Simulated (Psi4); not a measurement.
**CH2F2 (difluoromethane): a chain of runs**

We compute a geometry optimisation (singlet CH2F2, wB97X-D/def2-SVPD), then a single-point energy (doublet [CH2F2]+, U-wB97X-D/def2-SVPD), then a structure relaxation (doublet [CH2F2]+, U-wB97X-D/def2-SVPD), then the energy (doublet [CH2F2]−, U-wB97X-D/def2-SVPD), then a geometry optimisation (doublet [CH2F2]−, U-wB97X-D/def2-SVPD) of CH2F2. 

The results are computed with Psi4 1.11.

**The experiment to reproduce.**

NIST CCCBDB quotes, for the gas: dipole moment 1.97 D.

The results are compared with them further down.

## (1) Starting point

The species is CH2F2 (5 atoms), meant as a singlet with charge 0. SMILES: `FCF`. Geometry: relaxed at PBE0-D4/def2-TZVP. The run starts from this shape.

Bond lengths: F1–C2 1.351 Å, C2–F3 1.351 Å, C2–H4 1.093 Å, C2–H5 1.094 Å. Angles: F1–C2–F3 108.6°, F1–C2–H4 108.8°, F1–C2–H5 108.8°, F3–C2–H4 108.8°, F3–C2–H5 108.8°, H4–C2–H5 113.0°.

## (2) A structure relaxation at wB97X-D/def2-SVPD (density fitting) (run 1)

Input file job.py:

```python
import psi4

psi4.set_memory(1600000000)
psi4.set_num_threads(1)
psi4.set_output_file('psi4.out', False)

geom = psi4.geometry("""
0 1
F     -2.02824305     0.36131564     1.31959575
C      0.01908623    -0.03193637    -0.15552446
F      2.06074634    -0.33863892     1.34775267
H     -0.26966392    -1.76292550    -1.24627438
H      0.31237173     1.63310132    -1.34378425
units bohr
symmetry c1
""")

options = {'basis': 'def2-SVPD'}
psi4.set_options(options)

e = psi4.optimize("wb97x-d", molecule=geom)
print(f'wb97x-d energy: {e:.10f} Eh')
print(geom.to_string(dtype='xyz', units='Angstrom'))
```

Launch:

```bash
$ python job.py
```

psi4.out:

```text
Psi4 1.11 release

gradient() will perform analytic gradient computation.

   => Loading Basis Set <=

    Name: DEF2-SVPD
    Role: ORBITAL
    Keyword: BASIS

   => WB97X-D: Empirical Dispersion <=

    Chai and Head-Gordon Dispersion Correction

        s6 =       1.000000

         ---------------------------------------------------------
                                   SCF
                              RKS Reference
                        1 Threads,   1525 MiB Core
         ---------------------------------------------------------

  ==> Geometry <==

    Molecular point group: c1
    Full point group: C1

    Geometry (in Bohr), charge = 0, multiplicity = 1:

       Center              X                  Y                   Z               Mass
    ------------   -----------------  -----------------  -----------------  -----------------
         F           -2.045346402337     0.362916314823     0.431371189521    18.998403162730
         C            0.001982877663    -0.030335695177    -1.043749020479    12.000000000000
         F            2.043642987663    -0.337038245177     0.459528109521    18.998403162730
         H           -0.286767272337    -1.761324825177    -2.134498940479     1.007825032230
         H            0.295268377663     1.634701994823    -2.232008810479     1.007825032230

  Running in c1 symmetry.

  Rotational constants: A =      1.66146  B =      0.35522  C =      0.31074 [cm^-1]
  Rotational constants: A =  49809.34451  B =  10649.09100  C =   9315.63596 [MHz]
  Nuclear repulsion =   77.468210557766199

  Charge       = 0
  Multiplicity = 1
  Electrons    = 26
  Nalpha       = 13
  Nbeta        = 13

  ==> Algorithm <==

  SCF Algorithm Type is DF.
  DIIS enabled.
  MOM disabled.
  Fractional occupation disabled.
  Guess Type is SAD.
  Energy threshold   = 1.00e-08
  Density threshold  = 1.00e-08
  Integral threshold = 1.00e-12

  ==> Primary Basis <==

  Basis Set: DEF2-SVPD
    Blend: DEF2-SVPD
    Number of shells: 34
    Number of basis functions: 82
    Number of Cartesian functions: 88
    Spherical Harmonics?: true
    Max angular momentum: 2

  ==> DFT Potential <==

   => LibXC <=

    Version 7.1.2

   => Composite Functional: WB97X-D <=

    wB97X-D Hyb-GGA Exchange-Correlation Functional

    Deriv               =              1
    GGA                 =           TRUE
    Meta                =          FALSE

    Exchange Hybrid     =           TRUE
    MP2 Hybrid          =          FALSE

   => Exchange-Correlation Functionals <=

    1.0000   wB97X-D range-separated functional

   => Exact (HF) Exchange <=

    0.7780            HF,LR [omega = 0.2000]
    0.2220               HF

   => LibXC Density Thresholds  <==

    XC_HYB_GGA_XC_WB97X_D:  1.00E-14

   => Molecular Quadrature <=

    Radial Scheme          =       TREUTLER
    Pruning Scheme         =           NONE
    Nuclear Scheme         =       TREUTLER

    Blocking Scheme        =         OCTREE
    BS radius alpha        =              1
    Pruning alpha          =              1
    Radial Points          =             75
    Spherical Points       =            302
    Total Points           =         109849
    Total Blocks           =            878
    Max Points             =            256
    Max Functions          =             81
    Weights Tolerance      =       1.00E-15

   => Loading Basis Set <=

    Name: (DEF2-SVPD AUX)
    Role: JKFIT
    Keyword: DF_BASIS_SCF

  ==> Integral Setup <==

  DFHelper Memory: AOs need 0.042 GiB; user supplied 0.868 GiB.
  SCF_SUBTYPE=INCORE selected. In-core MEM_DF algorithm will be used.
  Using in-core AOs.

  ==> MemDFJK: Density-Fitted J/K Matrices <==

    J tasked:                   Yes
    K tasked:                   Yes
    wK tasked:                  Yes
    Omega:                2.000E-01
    Memory [MiB]:               888
    Algorithm:                 Core
    Schwarz Cutoff:           1E-12
    Mask sparsity (%):       0.0297
    Fitting Condition:        1E-10

   => Auxiliary Basis Set <=

  Basis Set: (DEF2-SVPD AUX)
    Blend: DEF2-UNIVERSAL-JKFIT
    Number of shells: 87
    Number of basis functions: 265
    Number of Cartesian functions: 315
    Spherical Harmonics?: true
    Max angular momentum: 4

  Cached 100.0% of DFT collocation blocks in 0.250 [GiB].

  Minimum eigenvalue in the overlap matrix is 6.3210299818E-04.
  Reciprocal condition number of the overlap matrix is 8.3197798686E-05.
    Using symmetric orthogonalization.

  ==> Pre-Iterations <==

  SCF Guess: Superposition of Atomic Densities via on-the-fly atomic UHF (no occupation information).

   -------------------------
    Irrep   Nso     Nmo
   -------------------------
     A         82      82
   -------------------------
    Total      82      82
   -------------------------

  ==> Iterations <==

                           Total Energy        Delta E     RMS |[F,P]|

   @DF-RKS iter SAD:  -238.36638175654485   -2.38366e+02   0.00000e+00
[... 1 line left out ...]
   @DF-RKS iter   2:  -238.71235781594268   -4.78144e-03   4.54567e-03 ADIIS/DIIS
[... 1 line left out ...]
   @DF-RKS iter   4:  -238.75304044233457   -3.43377e-04   8.41099e-05 DIIS
[... 1 line left out ...]
   @DF-RKS iter   6:  -238.75306829787527   -2.33538e-06   2.00073e-06 DIIS
[... 1 line left out ...]
   @DF-RKS iter   8:  -238.75306833793729   -7.71820e-10   6.76734e-08 DIIS
[... 1 line left out ...]
   @DF-RKS iter  10:  -238.75306833797691   -8.52651e-13   1.33102e-08 DIIS
[... 1 line left out ...]
  Energy and wave function converged.
[... 31 lines left out ...]
  @DF-RKS Final Energy:  -238.75306833797731
[... 4 lines left out ...]
    One-Electron Energy =                -484.3560387120896280
[... 1 line left out ...]
    DFT Exchange-Correlation Energy =     -19.0053850429392028
[... 1 line left out ...]
    VV10 Nonlocal Energy =                  0.0000000000000000
[... 15 lines left out ...]
 Dipole X            :         -0.0035981            0.0050676            0.0014696
[... 1 line left out ...]
 Dipole Z            :          1.8316161           -2.6109082           -0.7792921
[... 152 lines left out ...]
	                                 ==> Convergence Check <==
[... 6 lines left out ...]
	   Step    Total Energy     Delta E     Max Force     RMS Force      Max Disp      RMS Disp   ~
[... 140 lines left out ...]
    Weights Tolerance      =       1.00E-15
[... 65 lines left out ...]
   @DF-RKS iter   0:  -238.74357982228875   -2.38744e+02   1.80586e-04
[... 1 line left out ...]
   @DF-RKS iter   2:  -238.75311518197663   -4.79085e-06   4.53849e-05 DIIS
[... 1 line left out ...]
   @DF-RKS iter   4:  -238.75312047839901   -1.18881e-07   1.16932e-06 DIIS
[... 1 line left out ...]
   @DF-RKS iter   6:  -238.75312048369159   -2.17028e-10   2.92627e-08 DIIS
[... 1 line left out ...]
  Energy and wave function converged.
[... 31 lines left out ...]
  @DF-RKS Final Energy:  -238.75312048369756
[... 4 lines left out ...]
    One-Electron Energy =                -484.0965539974525882
[... 1 line left out ...]
    DFT Exchange-Correlation Energy =     -19.0005633086310191
[... 1 line left out ...]
    VV10 Nonlocal Energy =                  0.0000000000000000
[... 15 lines left out ...]
 Dipole X            :         -0.0035700            0.0050492            0.0014792
[... 1 line left out ...]
 Dipole Z            :          1.8380586           -2.6181367           -0.7800781
[... 2 lines left out ...]
 ------------------------------------------------------------------------------------

	total time  =          2 seconds =       0.03 minutes

         ------------------------------------------------------------
                                   SCF GRAD
         ------------------------------------------------------------

  ==> Geometry <==

    Molecular point group: c1
    Full point group: C1

    Geometry (in Bohr), charge = 0, multiplicity = 1:

       Center              X                  Y                   Z               Mass
    ------------   -----------------  -----------------  -----------------  -----------------
         F           -2.047701007050     0.363340500581     0.432061374112    18.998403162730
         C            0.001998167641    -0.030338813560    -1.044928277174    12.000000000000
         F            2.045990297651    -0.337433682670     0.460278825602    18.998403162730
         H           -0.288497217908    -1.771597397012    -2.140814958995     1.007825032230
         H            0.296953780214     1.644469766210    -2.238813850797     1.007825032230

  Nuclear repulsion =   77.333704151797008

  ==> Basis Set <==

  Basis Set: DEF2-SVPD
    Blend: DEF2-SVPD
    Number of shells: 34
    Number of basis functions: 82
    Number of Cartesian functions: 88
    Spherical Harmonics?: true
    Max angular momentum: 2

  ==> DFJKGrad: Density-Fitted SCF Gradients <==

    Gradient:                    1
    J tasked:                  Yes
    K tasked:                  Yes
    wK tasked:                 Yes
    Omega:               2.000E-01
    Integrals threads:           1
    Memory [MiB]:             1144
    Schwarz Cutoff:          1E-12
    Fitting Condition:       1E-10

   => Auxiliary Basis Set <=

  Basis Set: (DEF2-SVPD AUX)
    Blend: DEF2-UNIVERSAL-JKFIT
    Number of shells: 87
    Number of basis functions: 265
    Number of Cartesian functions: 315
    Spherical Harmonics?: true
    Max angular momentum: 4

  ==> DFT Potential <==

   => LibXC <=

    Version 7.1.2

   => Composite Functional: WB97X-D <=

    wB97X-D Hyb-GGA Exchange-Correlation Functional

    Deriv               =              1
    GGA                 =           TRUE
    Meta                =          FALSE

    Exchange Hybrid     =           TRUE
    MP2 Hybrid          =          FALSE

   => Exchange-Correlation Functionals <=

    1.0000   wB97X-D range-separated functional

   => Exact (HF) Exchange <=

    0.7780            HF,LR [omega = 0.2000]
    0.2220               HF

   => LibXC Density Thresholds  <==

    XC_HYB_GGA_XC_WB97X_D:  1.00E-14

   => Molecular Quadrature <=

    Radial Scheme          =       TREUTLER
    Pruning Scheme         =           NONE
    Nuclear Scheme         =       TREUTLER

    Blocking Scheme        =         OCTREE
    BS radius alpha        =              1
    Pruning alpha          =              1
    Radial Points          =             75
    Spherical Points       =            302
    Total Points           =         109862
    Total Blocks           =            879
    Max Points             =            256
    Max Functions          =             81
    Weights Tolerance      =       1.00E-15

  -Total Gradient:
     Atom            X                  Y                   Z
    ------   -----------------  -----------------  -----------------
       1       -0.000033875142     0.000008303683     0.000027842840
       2       -0.000008747259     0.000012183515     0.000545262717
       3        0.000038367695    -0.000004041339     0.000029648146
       4       -0.000015528337    -0.000102486974    -0.000068613162
       5        0.000019053154     0.000099485148    -0.000072483674

	total time  =          0 seconds =       0.00 minutes

    			-----------------------------------------

    			 OPTKING 3.0: for geometry optimizations

    			        with contributions from

    			-----------------------------------------

	                            ===> Fragment 1 <==

	 Z (Atomic Numbers)          Masses                          Geom
	       9.000000            18.998403         -2.04770101  0.36334050  0.43206137
	       6.000000            12.000000          0.00199817 -0.03033881 -1.04492828
	       9.000000            18.998403          2.04599030 -0.33743368  0.46027883
	       1.000000             1.007825         -0.28849722 -1.77159740 -2.14081496
	       1.000000             1.007825          0.29695378  1.64446977 -2.23881385

	 - Coordinate -           - BOHR/RAD -       - ANG/DEG -
	 R(1,2)           =         2.556902           1.353054
	 R(2,3)           =         2.556924           1.353066
	 R(2,4)           =         2.077820           1.099535
[... 18 lines of this table left out ...]
	 O(5,2,3,4)       =         0.909191          52.092789

	        --- Internal Coordinate Step in ANG or DEG, aJ/ANG or AJ/DEG ---
	-------------------------------------------------------------------------------
	           Coordinate      Previous         Force          Change          New
	           ----------      --------        ------          ------        ------
	               R(1,2)       1.35305        0.00008        0.00001       1.35307
	               R(2,3)       1.35307        0.00004        0.00001       1.35307
	               R(2,4)       1.09954       -0.00144       -0.00025       1.09929
[... 18 lines of this table left out ...]
	           O(5,2,3,4)      52.09279       -0.00000       -0.02784      52.06495
	-------------------------------------------------------------------------------

	                                 ==> Convergence Check <==

	Measures of convergence in internal coordinates in au.

	Criteria marked as inactive (o), active & met (*), and active & unmet ( ).

	----------------------------------------------------------------------------------------------
	   Step    Total Energy     Delta E     Max Force     RMS Force      Max Disp      RMS Disp
	----------------------------------------------------------------------------------------------
	  Convergence Criteria     1.00e-06 *    3.00e-04 *             o    1.20e-03 *             o
	----------------------------------------------------------------------------------------------
	     2    -238.75312048   -5.21e-05      1.75e-04 *    5.75e-05 o    4.89e-04 *    3.56e-04 o  ~
	----------------------------------------------------------------------------------------------

Next Geometry in Ang
	Fragment 1 (Ang)

	    F  -1.0834392916   0.1922410888   0.2286363082
	    C   0.0010619984  -0.0160580828  -0.5531924728
	    F   1.0825334018  -0.1785384997   0.2435687419
	    H  -0.1526581822  -0.9374253455  -1.1327478069
	    H   0.1571292101   0.8701624830  -1.1846106609

    Final optimized geometry and variables:
    Molecular point group: c1
    Full point group: C1

    Geometry (in Bohr), charge = 0, multiplicity = 1:

    F           -2.047701007050     0.363340500581     0.432061374112
    C            0.001998167641    -0.030338813560    -1.044928277174
    F            2.045990297651    -0.337433682670     0.460278825602
    H           -0.288497217908    -1.771597397012    -2.140814958995
    H            0.296953780214     1.644469766210    -2.238813850797
```

The script printed:

```text
Optimizer: Optimization complete!
wb97x-d energy: -238.7531204837 Eh
5
0 1 CF2H2
F                    -1.083596707197     0.192271512621     0.228637032791
C                     0.001057384779    -0.016054608735    -0.552952231065
F                     1.082691438769    -0.178562214981     0.243569065062
H                    -0.152666153059    -0.937488968981    -1.132870488562
H                     0.157141173111     0.870215923914    -1.184729268774
```

It took 7.8 s on 1 thread of Intel Xeon 6975P-C (Granite Rapids), shared host; peak memory 0.54 GiB.

After the run. Bond lengths: F1–C2 1.353 Å, C2–F3 1.353 Å, C2–H4 1.100 Å, C2–H5 1.100 Å. Angles: F1–C2–F3 108.6°, F1–C2–H4 108.8°, F1–C2–H5 108.8°, F3–C2–H4 108.8°, F3–C2–H5 108.8°, H4–C2–H5 113.1°.

## (3) The doublet cation: the energy at U-wB97X-D/def2-SVPD (density fitting) (run 2)

Input file ch2f2.xyz:

```xyz
5
CH2F2
F     -1.074546     0.191424     0.698665
C      0.010108    -0.016902    -0.082924
F      1.091742    -0.179409     0.713597
H     -0.143615    -0.938336    -0.662842
H      0.166192     0.869369    -0.714701
```

Input file job.py:

```python
import psi4

psi4.set_memory(1600000000)
psi4.set_num_threads(1)
psi4.core.set_output_file('run.log', False)

with open('ch2f2.xyz') as f:
    atoms = ''.join(f.readlines()[2:])
molecule = psi4.geometry('1 2\n' + atoms + 'symmetry c1')

psi4.set_options({
    'basis': 'def2-SVPD',
    'reference': 'uks',
})

e_tot = psi4.energy('wb97x-d')
print('E =', round(e_tot, 9))
```

Launch:

```bash
$ python job.py
```

run.log (excerpt; [...] marks lines left out):

```text
[...]
  Running in c1 symmetry.
[...]
  Nuclear repulsion =   77.333716922986525
[...]
  Multiplicity = 2
[...]
  Nalpha       = 13
  Nbeta        = 12
[...]
    Number of basis functions: 82
[...]
   @DF-UKS iter   1:  -238.22501752820187    1.31803e-01   3.68185e-03 ADIIS/DIIS
[...]
   @DF-UKS iter  10:  -238.26955790698474   -4.41355e-09   1.52448e-07 DIIS
[...]
   @S^2 Observed:                7.535371561E-01
[...]
  @DF-UKS Final Energy:  -238.26955790698474
   => Energetics <=
    Nuclear Repulsion Energy =             77.3337169229865253
    One-Electron Energy =                -475.1947627441157920
    Two-Electron Energy =                 178.3272129972051516
    DFT Exchange-Correlation Energy =     -18.7353315102494058
    Empirical Dispersion Energy =          -0.0003935728112143
    VV10 Nonlocal Energy =                  0.0000000000000000
    Total Energy =                       -238.2695579069847440
[...]
```

Standard output:

```text
E = -238.269557907
```

It took 5.1 s on 1 thread of Intel Xeon 6975P-C (Granite Rapids), shared host; peak memory 0.49 GiB.

(Part 1 of 3 ends here.)
